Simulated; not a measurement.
InAs (zinc blende, F-43m), DFT-PBE with PAW potentials, all energies at zero smearing, with the estimated change up to a 700 eV cutoff added, with one set of potentials and settings (totals compare only within such a set). Cell of 2 atoms (1 As, 1 In): -10454.471 eV.

```json
[
 {"element": "As", "reference phase": "R-3m, 2 atoms in the cell", "E (eV/atom)": "-4856.1377"},
 {"element": "In", "reference phase": "I4/mmm, 1 atoms in the cell", "E (eV/atom)": "-5597.8481"}
]
```

Formation energy per atom, worked out: (-10454.471 − 1×(-4856.1377) − 1×(-5597.8481))/2 = -0.243 eV/atom (-23 kJ per mol of atoms), at 0 K, without zero-point energy or fitted corrections.

Measured, for comparison: ΔH_f (eV/atom) -0.31 [room temperature; 298 K; as given in Yubo Zhang, Daniil A. Kitchaev, Julia Yang et al., npj Computational Materials (2018), doi:10.1038/s41524-018-0065-z] against -0.24. The calculation is for a static lattice.

The PBE relaxation kept the symmetry of its start; phonons on a q-mesh show no instability. The references are the lowest solids computed at this level, not always the standard phases.

Potentials: the later of the program's two PAW sets.
